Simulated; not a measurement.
Problem. IrO2 (rutile, space group No. 136) is relaxed with the unnamed program at the r²SCAN level (PAW). What lattice parameters of the conventional cell result?

Solution. a = 4.487 Å, c = 3.162 Å.

Problem. Give the free coordinates with the occupied sites.

Solution. In one choice of origin and axes:

```json
[
 {"atom": "Ir", "site": "2a", "symmetry": "m.mm", "x": "0.0000", "y": "0.0000", "z": "0.0000"},
 {"atom": "O", "site": "4f", "symmetry": "m.2m", "x": "0.3087", "y": "0.3087", "z": "0.0000"}
]
```

Problem. Is it a metal or does it have a gap at this level?

Solution. No gap at this level.

Measured, for comparison: a (Å) 4.505 [room temperature; as given in Zenji Hiroi, Progress in Solid State Chemistry (2015), arXiv:1503.02262] against 4.487; c (Å) 3.159 [room temperature; as given in Zenji Hiroi, Progress in Solid State Chemistry (2015), arXiv:1503.02262] against 3.162. The calculation is for a static lattice.

Space group P4_2/mnm (rutile). The cell was relaxed with r²SCAN under the symmetry of its start; of distortions, only those at the zone centre were tested. The run is not spin-polarised. The volume moved by -15 % from the start of the relaxation. Spin–orbit coupling is left out wherever it is not named.

Potentials: the later of the program's two PAW sets.
